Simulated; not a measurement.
# SiPH (singlet): B3LYP, wB97M-V over a scan of the distance Si1–P2, 6-31G

How well do these functionals follow the top wave-function level for SiPH (singlet) over a scan of the distance Si1–P2?

Method: 6-31G, all electrons in the functionals; program: unnamed code, Gaussian basis.

To be run: B3LYP, wB97M-V, at 1.647 Å; 1.839 Å; 2.045 Å; 2.262 Å; 2.518 Å; 2.759 Å; 3.343 Å; 3.840 Å; 4.508 Å; 5.446 Å; 6.939 Å.

8 further runs of the same task are left out: 1 for a known fault of the program, 7 that didn't finish. Runs told in other sessions of the task aren't counted.

## Step 1: The geometry

The geometry derives from a PBE0/def2-TZVP stationary point (not a proven minimum). One bond is set to the value named and the two fragments are kept rigid.

3 atoms, charge 0, spin multiplicity 1.

Atoms are counted from 1 here; the program's logs count them from 0.

Bond lengths: Si1–P2 2.045 Å, P2–H3 1.492 Å. Angles: Si1–P2–H3 60.6°.

No dispersion term is added; wB97M-V holds VV10 nonlocal correlation. B3LYP takes the VWN-RPA correlation.

The geometry shown and the zero of energy belong to the point 2.045 Å. The yardstick, FCI, and other wave-function levels (R restricted, U unrestricted, valence and pair active spaces) come from earlier runs.

## Step 2: B3LYP, 1.647 Å

Input file in.yaml:

```yaml
crystal:
  periodic: [false, false, false]
  atoms:
    - {symbol: Si, position_ang: [0.000000, -0.012167, 0.864817]}
    - {symbol: P, position_ang: [0.000000, -0.030534, -0.782081]}
    - {symbol: H, position_ang: [0.000000, 1.277315, -0.064310]}
basis:
  gaussian: {orbitals: 6-31G}
hamiltonian: {xc: {name: B3LYP}}
```

Run with:

```bash
$ dft run in.yaml --threads 1 --pin off --events-out ev --progress --plain --max-ram 4096MiB --backend cpu
```

Standard output:

```text
Functional definition: B3LYP
  name "B3LYP"
  cite "Stephens, Devlin, Chabalowski & Frisch, J. Phys. Chem. 98, 11623 (1994) doi:10.1021/j100096a001"
  cite "Becke, Phys. Rev. A 38, 3098 (1988) doi:10.1103/PhysRevA.38.3098"
  cite "Lee, Yang & Parr, Phys. Rev. B 37, 785 (1988) doi:10.1103/PhysRevB.37.785"
  cite "Vosko, Wilk & Nusair, Can. J. Phys. 58, 1200 (1980) doi:10.1139/p80-159"
  parameter a0 = 0.2
  parameter ax = 0.72
  parameter ac = 0.81
  exchange = (1 - a0 - ax)*slater_x + ax*b88_x + a0*exact_x
  correlation = (1 - ac)*vwn_rpa_c + ac*lyp_c
312 factors; integrals over basis functions are off by at most 2.6e-4 eV
mean field evaluation 1: about -17173.9291 eV, gradient 1.2e1 eV
mean field evaluation 2: about -17173.7301 eV, gradient 1.5e1 eV
mean field evaluation 4: about -17174.5491 eV, gradient 2.4e-1 eV
mean field evaluation 8: about -17174.5503 eV, gradient 6.6e-3 eV
mean field -17174.55033073 eV, -631.1530833258 hartree, gradient 6.3e-5 eV, S^2 0.000000; 0 other end points of the search recorded, 0 dependent functions left out
reference -17174.55050569 eV, -631.1530897557 hartree; 15, 15 occupied and 13, 13 virtual orbitals, 312 factors
Total energy: -17174.55050569 eV, -631.1530897557 hartree
```

It took 0.39 s on 1 thread of AMD EPYC 7R13, shared host.

## Step 3: B3LYP, 1.839 Å

Input file in.yaml:

```yaml
crystal:
  periodic: [false, false, false]
  atoms:
    - {symbol: Si, position_ang: [0.000000, -0.011027, 0.967037]}
    - {symbol: P, position_ang: [0.000000, -0.031535, -0.871848]}
    - {symbol: H, position_ang: [0.000000, 1.276314, -0.154077]}
basis:
  gaussian: {orbitals: 6-31G}
hamiltonian: {xc: {name: B3LYP}}
```

Same command.

Standard output, shortened:

```text
Functional definition: B3LYP
  name "B3LYP"
  cite "Stephens, Devlin, Chabalowski & Frisch, J. Phys. Chem. 98, 11623 (1994) doi:10.1021/j100096a001"
  cite "Becke, Phys. Rev. A 38, 3098 (1988) doi:10.1103/PhysRevA.38.3098"
  cite "Lee, Yang & Parr, Phys. Rev. B 37, 785 (1988) doi:10.1103/PhysRevB.37.785"
  cite "Vosko, Wilk & Nusair, Can. J. Phys. 58, 1200 (1980) doi:10.1139/p80-159"
[...]
312 factors; integrals over basis functions are off by at most 2.6e-4 eV
[...]
mean field -17178.12071221 eV, -631.2842924253 hartree, gradient 1.4e-5 eV, S^2 0.000000; 0 other end points of the search recorded, 0 dependent functions left out
reference -17178.12088883 eV, -631.2842989161 hartree; 15, 15 occupied and 13, 13 virtual orbitals, 312 factors
Total energy: -17178.12088883 eV, -631.2842989161 hartree
```

It took 0.36 s on 1 thread of AMD EPYC 7R13, shared host.

## Step 4: B3LYP, 2.045 Å

Input file in.yaml:

```yaml
crystal:
  periodic: [false, false, false]
  atoms:
    - {symbol: Si, position_ang: [0.000000, -0.009804, 1.076668]}
    - {symbol: P, position_ang: [0.000000, -0.032609, -0.968123]}
    - {symbol: H, position_ang: [0.000000, 1.275240, -0.250352]}
basis:
  gaussian: {orbitals: 6-31G}
magnetization: {spin_polarized: true, initial_magnetization: 0}
hamiltonian: {xc: {name: B3LYP}}
```

Same command.

Standard output, shortened:

```text
Functional definition: B3LYP
  name "B3LYP"
  cite "Stephens, Devlin, Chabalowski & Frisch, J. Phys. Chem. 98, 11623 (1994) doi:10.1021/j100096a001"
  cite "Becke, Phys. Rev. A 38, 3098 (1988) doi:10.1103/PhysRevA.38.3098"
  cite "Lee, Yang & Parr, Phys. Rev. B 37, 785 (1988) doi:10.1103/PhysRevB.37.785"
  cite "Vosko, Wilk & Nusair, Can. J. Phys. 58, 1200 (1980) doi:10.1139/p80-159"
[...]
312 factors; integrals over basis functions are off by at most 2.6e-4 eV
[...]
mean field -17179.44950683 eV, -631.3331247267 hartree, gradient 5.0e-5 eV, S^2 0.000000; 0 other end points of the search recorded, 0 dependent functions left out
reference -17179.44968501 eV, -631.3331312749 hartree; 15, 15 occupied and 13, 13 virtual orbitals, 312 factors
Total energy: -17179.44968501 eV, -631.3331312749 hartree
```

Wall time 0.66 s (1 thread of AMD EPYC 7R13, shared host).

From the report: ⟨S²⟩ of the determinant 0.000 (pure singlet: 0.00).

## Step 5: B3LYP, 2.262 Å

Input file in.yaml:

```yaml
crystal:
  periodic: [false, false, false]
  atoms:
    - {symbol: Si, position_ang: [0.000000, -0.008515, 1.192242]}
    - {symbol: P, position_ang: [0.000000, -0.033741, -1.069617]}
    - {symbol: H, position_ang: [0.000000, 1.274108, -0.351846]}
basis:
  gaussian: {orbitals: 6-31G}
magnetization: {spin_polarized: true, initial_magnetization: 0}
hamiltonian: {xc: {name: B3LYP}}
```

Launched as before.

Standard output, shortened:

```text
Functional definition: B3LYP
  name "B3LYP"
  cite "Stephens, Devlin, Chabalowski & Frisch, J. Phys. Chem. 98, 11623 (1994) doi:10.1021/j100096a001"
  cite "Becke, Phys. Rev. A 38, 3098 (1988) doi:10.1103/PhysRevA.38.3098"
  cite "Lee, Yang & Parr, Phys. Rev. B 37, 785 (1988) doi:10.1103/PhysRevB.37.785"
  cite "Vosko, Wilk & Nusair, Can. J. Phys. 58, 1200 (1980) doi:10.1139/p80-159"
[...]
312 factors; integrals over basis functions are off by at most 2.6e-4 eV
[...]
mean field -17179.52927817 eV, -631.3360562696 hartree, gradient 5.7e-6 eV, S^2 0.000000; 1 other end points of the search recorded, 0 dependent functions left out
reference -17179.52945860 eV, -631.3360629004 hartree; 15, 15 occupied and 13, 13 virtual orbitals, 312 factors
Total energy: -17179.52945860 eV, -631.3360629004 hartree
```

It took 0.69 s on 1 thread of AMD EPYC 7R13, shared host.

From the report: ⟨S²⟩ of the determinant 0.000 (pure singlet: 0.00).

From 2.045 Å: -1.8 kcal/mol.

## Step 6: B3LYP, 2.518 Å

Input file in.yaml:

```yaml
crystal:
  periodic: [false, false, false]
  atoms:
    - {symbol: Si, position_ang: [0.000000, -0.006995, 1.328536]}
    - {symbol: P, position_ang: [0.000000, -0.035076, -1.189307]}
    - {symbol: H, position_ang: [0.000000, 1.272773, -0.471536]}
basis:
  gaussian: {orbitals: 6-31G}
magnetization: {spin_polarized: true, initial_magnetization: 0}
hamiltonian: {xc: {name: B3LYP}}
```

Same command.

Standard output, shortened:

```text
Functional definition: B3LYP
  name "B3LYP"
  cite "Stephens, Devlin, Chabalowski & Frisch, J. Phys. Chem. 98, 11623 (1994) doi:10.1021/j100096a001"
  cite "Becke, Phys. Rev. A 38, 3098 (1988) doi:10.1103/PhysRevA.38.3098"
  cite "Lee, Yang & Parr, Phys. Rev. B 37, 785 (1988) doi:10.1103/PhysRevB.37.785"
  cite "Vosko, Wilk & Nusair, Can. J. Phys. 58, 1200 (1980) doi:10.1139/p80-159"
[...]
312 factors; integrals over basis functions are off by at most 2.7e-4 eV
[...]
mean field -17178.93544909 eV, -631.3142334534 hartree, gradient 8.7e-6 eV, S^2 0.091561; 6 other end points of the search recorded, 0 dependent functions left out
reference -17178.93563380 eV, -631.3142402415 hartree; 15, 15 occupied and 13, 13 virtual orbitals, 312 factors
Total energy: -17178.93563380 eV, -631.3142402415 hartree
```

Run time: 1.8 s. Hardware: 1 thread of AMD EPYC 7R13, shared host.

From the report: ⟨S²⟩ of the determinant 0.092 (pure singlet: 0.00).

From 2.045 Å: +11.9 kcal/mol.

## Step 7: B3LYP, 2.759 Å

Input file in.yaml:

```yaml
crystal:
  periodic: [false, false, false]
  atoms:
    - {symbol: Si, position_ang: [0.000000, -0.005564, 1.456844]}
    - {symbol: P, position_ang: [0.000000, -0.036332, -1.301984]}
    - {symbol: H, position_ang: [0.000000, 1.271517, -0.584213]}
basis:
  gaussian: {orbitals: 6-31G}
magnetization: {spin_polarized: true, initial_magnetization: 0}
hamiltonian: {xc: {name: B3LYP}}
```

Same command.

Standard output, shortened:

```text
Functional definition: B3LYP
  name "B3LYP"
  cite "Stephens, Devlin, Chabalowski & Frisch, J. Phys. Chem. 98, 11623 (1994) doi:10.1021/j100096a001"
  cite "Becke, Phys. Rev. A 38, 3098 (1988) doi:10.1103/PhysRevA.38.3098"
  cite "Lee, Yang & Parr, Phys. Rev. B 37, 785 (1988) doi:10.1103/PhysRevB.37.785"
  cite "Vosko, Wilk & Nusair, Can. J. Phys. 58, 1200 (1980) doi:10.1139/p80-159"
[...]
312 factors; integrals over basis functions are off by at most 2.7e-4 eV
[...]
mean field -17178.30606342 eV, -631.2911039566 hartree, gradient 2.2e-5 eV, S^2 0.574879; 6 other end points of the search recorded, 0 dependent functions left out
reference -17178.30625399 eV, -631.2911109599 hartree; 15, 15 occupied and 13, 13 virtual orbitals, 312 factors
Total energy: -17178.30625399 eV, -631.2911109599 hartree
```

It took 2 s on 1 thread of AMD EPYC 7R13, shared host.

From the report: ⟨S²⟩ of the determinant 0.575 (pure singlet: 0.00). The determinant of B3LYP (⟨S²⟩ 0.57) is far from a pure spin state, so its energy mixes those of several spin states; that is harmless only where they are near-degenerate.

From 2.045 Å: +26.4 kcal/mol.

## Step 8: B3LYP, 3.343 Å

Input file in.yaml:

```yaml
crystal:
  periodic: [false, false, false]
  atoms:
    - {symbol: Si, position_ang: [0.000000, -0.411095, 1.989271]}
    - {symbol: P, position_ang: [0.000000, -0.448377, -1.353521]}
    - {symbol: H, position_ang: [0.000000, 0.859472, -0.635750]}
basis:
  gaussian: {orbitals: 6-31G}
magnetization: {spin_polarized: true, initial_magnetization: 0}
hamiltonian: {xc: {name: B3LYP}}
```

Same command.

Standard output, shortened:

```text
Functional definition: B3LYP
  name "B3LYP"
  cite "Stephens, Devlin, Chabalowski & Frisch, J. Phys. Chem. 98, 11623 (1994) doi:10.1021/j100096a001"
  cite "Becke, Phys. Rev. A 38, 3098 (1988) doi:10.1103/PhysRevA.38.3098"
  cite "Lee, Yang & Parr, Phys. Rev. B 37, 785 (1988) doi:10.1103/PhysRevB.37.785"
  cite "Vosko, Wilk & Nusair, Can. J. Phys. 58, 1200 (1980) doi:10.1139/p80-159"
[...]
312 factors; integrals over basis functions are off by at most 2.7e-4 eV
[...]
mean field -17177.28019420 eV, -631.2534039581 hartree, gradient 2.3e-6 eV, S^2 1.301519; 15 other end points of the search recorded, 0 dependent functions left out
reference -17177.28039534 eV, -631.2534113499 hartree; 15, 15 occupied and 13, 13 virtual orbitals, 312 factors
Total energy: -17177.28039534 eV, -631.2534113499 hartree
```

Run time: 5.5 s. Hardware: 1 thread of AMD EPYC 7R13, shared host.

From the report: ⟨S²⟩ of the determinant 1.302 (pure singlet: 0.00). The determinant of B3LYP (⟨S²⟩ 1.30) is far from a pure spin state, so its energy mixes those of several spin states; that is harmless only where they are near-degenerate.

From 2.045 Å: +50.0 kcal/mol.

## Step 9: B3LYP, 3.840 Å

Input file in.yaml:

```yaml
crystal:
  periodic: [false, false, false]
  atoms:
    - {symbol: Si, position_ang: [0.000000, -0.407400, 2.320584]}
    - {symbol: P, position_ang: [0.000000, -0.450224, -1.519177]}
    - {symbol: H, position_ang: [0.000000, 0.857625, -0.801406]}
basis:
  gaussian: {orbitals: 6-31G}
magnetization: {spin_polarized: true, initial_magnetization: 0}
hamiltonian: {xc: {name: B3LYP}}
```

The command is unchanged.

Standard output, shortened:

```text
Functional definition: B3LYP
  name "B3LYP"
  cite "Stephens, Devlin, Chabalowski & Frisch, J. Phys. Chem. 98, 11623 (1994) doi:10.1021/j100096a001"
  cite "Becke, Phys. Rev. A 38, 3098 (1988) doi:10.1103/PhysRevA.38.3098"
  cite "Lee, Yang & Parr, Phys. Rev. B 37, 785 (1988) doi:10.1103/PhysRevB.37.785"
  cite "Vosko, Wilk & Nusair, Can. J. Phys. 58, 1200 (1980) doi:10.1139/p80-159"
[...]
312 factors; integrals over basis functions are off by at most 2.7e-4 eV
[...]
mean field -17176.91464226 eV, -631.2399701720 hartree, gradient 4.2e-6 eV, S^2 1.718165; 14 other end points of the search recorded, 0 dependent functions left out
reference -17176.91485502 eV, -631.2399779910 hartree; 15, 15 occupied and 13, 13 virtual orbitals, 312 factors
Total energy: -17176.91485502 eV, -631.2399779910 hartree
```

Run time: 5.5 s. Hardware: 1 thread of AMD EPYC 7R13, shared host.

From the report: ⟨S²⟩ of the determinant 1.718 (pure singlet: 0.00). The determinant of B3LYP (⟨S²⟩ 1.72) is far from a pure spin state, so its energy mixes those of several spin states; that is harmless only where they are near-degenerate.

From 2.045 Å: +58.5 kcal/mol.

## Step 10: B3LYP, 4.508 Å

Input file in.yaml:

```yaml
crystal:
  periodic: [false, false, false]
  atoms:
    - {symbol: Si, position_ang: [0.000000, -0.402434, 2.765889]}
    - {symbol: P, position_ang: [0.000000, -0.452707, -1.741830]}
    - {symbol: H, position_ang: [0.000000, 0.855142, -1.024059]}
basis:
  gaussian: {orbitals: 6-31G}
magnetization: {spin_polarized: true, initial_magnetization: 0}
hamiltonian: {xc: {name: B3LYP}}
```

Launched as before.

Standard output, shortened:

```text
Functional definition: B3LYP
  name "B3LYP"
  cite "Stephens, Devlin, Chabalowski & Frisch, J. Phys. Chem. 98, 11623 (1994) doi:10.1021/j100096a001"
  cite "Becke, Phys. Rev. A 38, 3098 (1988) doi:10.1103/PhysRevA.38.3098"
  cite "Lee, Yang & Parr, Phys. Rev. B 37, 785 (1988) doi:10.1103/PhysRevB.37.785"
  cite "Vosko, Wilk & Nusair, Can. J. Phys. 58, 1200 (1980) doi:10.1139/p80-159"
[...]
312 factors; integrals over basis functions are off by at most 2.7e-4 eV
[...]
mean field -17176.74026946 eV, -631.2335620900 hartree, gradient 6.9e-6 eV, S^2 1.925358; 16 other end points of the search recorded, 0 dependent functions left out
reference -17176.74049647 eV, -631.2335704323 hartree; 15, 15 occupied and 13, 13 virtual orbitals, 312 factors
Total energy: -17176.74049647 eV, -631.2335704323 hartree
```

It took 9 s on 1 thread of AMD EPYC 7R13, shared host.

From the report: ⟨S²⟩ of the determinant 1.925 (pure singlet: 0.00). The determinant of B3LYP (⟨S²⟩ 1.93) is far from a pure spin state, so its energy mixes those of several spin states; that is harmless only where they are near-degenerate.

From 2.045 Å: +62.5 kcal/mol.

## Step 11: B3LYP, 5.446 Å

Input file in.yaml:

```yaml
crystal:
  periodic: [false, false, false]
  atoms:
    - {symbol: Si, position_ang: [0.000000, -0.395460, 3.391184]}
    - {symbol: P, position_ang: [0.000000, -0.456194, -2.054477]}
    - {symbol: H, position_ang: [0.000000, 0.851655, -1.336706]}
basis:
  gaussian: {orbitals: 6-31G}
magnetization: {spin_polarized: true, initial_magnetization: 0}
hamiltonian: {xc: {name: B3LYP}}
```

The command is unchanged.

Standard output, shortened:

```text
Functional definition: B3LYP
  name "B3LYP"
  cite "Stephens, Devlin, Chabalowski & Frisch, J. Phys. Chem. 98, 11623 (1994) doi:10.1021/j100096a001"
  cite "Becke, Phys. Rev. A 38, 3098 (1988) doi:10.1103/PhysRevA.38.3098"
  cite "Lee, Yang & Parr, Phys. Rev. B 37, 785 (1988) doi:10.1103/PhysRevB.37.785"
  cite "Vosko, Wilk & Nusair, Can. J. Phys. 58, 1200 (1980) doi:10.1139/p80-159"
[...]
312 factors; integrals over basis functions are off by at most 2.9e-4 eV
[...]
mean field -17176.67884374 eV, -631.2313047363 hartree, gradient 7.9e-6 eV, S^2 1.993704; 10 other end points of the search recorded, 0 dependent functions left out
reference -17176.67908677 eV, -631.2313136677 hartree; 15, 15 occupied and 13, 13 virtual orbitals, 312 factors
Total energy: -17176.67908677 eV, -631.2313136677 hartree
```

Wall time 7.5 s (1 thread of AMD EPYC 7R13, shared host).

From the report: ⟨S²⟩ of the determinant 1.994 (pure singlet: 0.00). The determinant of B3LYP (⟨S²⟩ 1.99) is far from a pure spin state, so its energy mixes those of several spin states; that is harmless only where they are near-degenerate.

From 2.045 Å: +63.9 kcal/mol.

## Step 12: B3LYP, 6.939 Å

Input file in.yaml:

```yaml
crystal:
  periodic: [false, false, false]
  atoms:
    - {symbol: Si, position_ang: [0.000000, -0.384360, 4.386455]}
    - {symbol: P, position_ang: [0.000000, -0.461744, -2.552113]}
    - {symbol: H, position_ang: [0.000000, 0.846105, -1.834342]}
basis:
  gaussian: {orbitals: 6-31G}
magnetization: {spin_polarized: true, initial_magnetization: 0}
hamiltonian: {xc: {name: B3LYP}}
```

Same command.

Standard output, shortened:

```text
Functional definition: B3LYP
  name "B3LYP"
  cite "Stephens, Devlin, Chabalowski & Frisch, J. Phys. Chem. 98, 11623 (1994) doi:10.1021/j100096a001"
  cite "Becke, Phys. Rev. A 38, 3098 (1988) doi:10.1103/PhysRevA.38.3098"
  cite "Lee, Yang & Parr, Phys. Rev. B 37, 785 (1988) doi:10.1103/PhysRevB.37.785"
  cite "Vosko, Wilk & Nusair, Can. J. Phys. 58, 1200 (1980) doi:10.1139/p80-159"
[...]
312 factors; integrals over basis functions are off by at most 2.7e-4 eV
[...]
mean field -17176.66769186 eV, -631.2308949124 hartree, gradient 3.0e-6 eV, S^2 2.003071; 10 other end points of the search recorded, 0 dependent functions left out
reference -17176.66796379 eV, -631.2309049055 hartree; 15, 15 occupied and 13, 13 virtual orbitals, 312 factors
Total energy: -17176.66796379 eV, -631.2309049055 hartree
```

Run time: 10 s. Hardware: 1 thread of AMD EPYC 7R13, shared host.

From the report: ⟨S²⟩ of the determinant 2.003 (pure singlet: 0.00). The determinant of B3LYP (⟨S²⟩ 2.00) is far from a pure spin state, so its energy mixes those of several spin states; that is harmless only where they are near-degenerate.

From 2.045 Å: +64.1 kcal/mol.

## Step 13: wB97M-V, 1.647 Å

Input file in.yaml:

```yaml
crystal:
  periodic: [false, false, false]
  atoms:
    - {symbol: Si, position_ang: [0.000000, -0.012167, 0.864817]}
    - {symbol: P, position_ang: [0.000000, -0.030534, -0.782081]}
    - {symbol: H, position_ang: [0.000000, 1.277315, -0.064310]}
basis:
  gaussian: {orbitals: 6-31G}
hamiltonian: {xc: {name: wB97M-V}}
output: {forces: true, orbitals: {seedname: orbitals}}
```

Same command.

Standard output, shortened:

```text
Functional definition: wB97M-V
  name "wB97M-V"
  cite "Mardirossian & Head-Gordon, J. Chem. Phys. 144, 214110 (2016) doi:10.1063/1.4952647"
  cite "Becke, J. Chem. Phys. 107, 8554 (1997) doi:10.1063/1.475007"
  cite "Vydrov & Van Voorhis, J. Chem. Phys. 133, 244103 (2010) doi:10.1063/1.3521275"
  # Of w^i u^j: cxij and so on, Table III.
[...]
  gx(w, u) = 1 - cx + cx01*u + cx10*w
  gss(w, u) = css00 + css04*u^4 + css10*w + css20*w^2 + css43*w^4*u^3
  gos(w, u) = cos00 + cos10*w + (cos20 + cos21*u)*w^2 + (cos60 + cos61*u)*w^6
[...]
      + integral(e_c_pw_mod_opposite_spin*gos(b97_w_opposite, b97_u_opposite)) + vv10(b, c)
312 factors; integrals over basis functions are off by at most 2.6e-4 eV
131 factors; integrals over basis functions are off by at most 3.8e-6 eV
[...]
mean field -17172.59164569 eV, -631.0811029784 hartree, gradient 5.9e-5 eV, S^2 0.000000; 0 other end points of the search recorded, 0 dependent functions left out
[...]
reference -17172.59167583 eV, -631.0811040859 hartree; 15, 15 occupied and 13, 13 virtual orbitals, 312 factors
Total energy: -17172.59167583 eV, -631.0811040859 hartree
Atom 0 at     0.000000    -0.012167     0.864817 Å, force     0.000000    -0.944794    27.316247 eV/Å
Atom 1 at     0.000000    -0.030534    -0.782081 Å, force     0.000000    -0.790591   -26.695336 eV/Å
Atom 2 at     0.000000     1.277315    -0.064310 Å, force    -0.000000     1.735385    -0.620911 eV/Å
Dipole moment:     0.000000     0.014354     0.033049 e Å
```

It took 1.6 s on 1 thread of AMD EPYC 7R13, shared host.

## Step 14: wB97M-V, 1.839 Å

Input file in.yaml:

```yaml
crystal:
  periodic: [false, false, false]
  atoms:
    - {symbol: Si, position_ang: [0.000000, -0.011027, 0.967037]}
    - {symbol: P, position_ang: [0.000000, -0.031535, -0.871848]}
    - {symbol: H, position_ang: [0.000000, 1.276314, -0.154077]}
basis:
  gaussian: {orbitals: 6-31G}
hamiltonian: {xc: {name: wB97M-V}}
output: {forces: true, orbitals: {seedname: orbitals}}
```

Launched as before.

Standard output, shortened:

```text
Functional definition: wB97M-V
  name "wB97M-V"
  cite "Mardirossian & Head-Gordon, J. Chem. Phys. 144, 214110 (2016) doi:10.1063/1.4952647"
  cite "Becke, J. Chem. Phys. 107, 8554 (1997) doi:10.1063/1.475007"
  cite "Vydrov & Van Voorhis, J. Chem. Phys. 133, 244103 (2010) doi:10.1063/1.3521275"
  # Of w^i u^j: cxij and so on, Table III.
[...]
  gx(w, u) = 1 - cx + cx01*u + cx10*w
  gss(w, u) = css00 + css04*u^4 + css10*w + css20*w^2 + css43*w^4*u^3
  gos(w, u) = cos00 + cos10*w + (cos20 + cos21*u)*w^2 + (cos60 + cos61*u)*w^6
[...]
      + integral(e_c_pw_mod_opposite_spin*gos(b97_w_opposite, b97_u_opposite)) + vv10(b, c)
312 factors; integrals over basis functions are off by at most 2.6e-4 eV
131 factors; integrals over basis functions are off by at most 5.0e-6 eV
[...]
mean field -17176.07994968 eV, -631.2092957854 hartree, gradient 6.1e-5 eV, S^2 0.000000; 0 other end points of the search recorded, 0 dependent functions left out
[...]
reference -17176.07998004 eV, -631.2092969012 hartree; 15, 15 occupied and 13, 13 virtual orbitals, 312 factors
Total energy: -17176.07998004 eV, -631.2092969012 hartree
Atom 0 at     0.000000    -0.011027     0.967037 Å, force    -0.000000    -0.544753    10.838993 eV/Å
Atom 1 at     0.000000    -0.031535    -0.871848 Å, force    -0.000000    -0.649338   -10.558448 eV/Å
Atom 2 at     0.000000     1.276314    -0.154077 Å, force     0.000000     1.194091    -0.280545 eV/Å
Dipole moment:    -0.000000    -0.025450     0.141360 e Å
```

It took 1.5 s on 1 thread of AMD EPYC 7R13, shared host.

(Continued in part 2 of 2.)
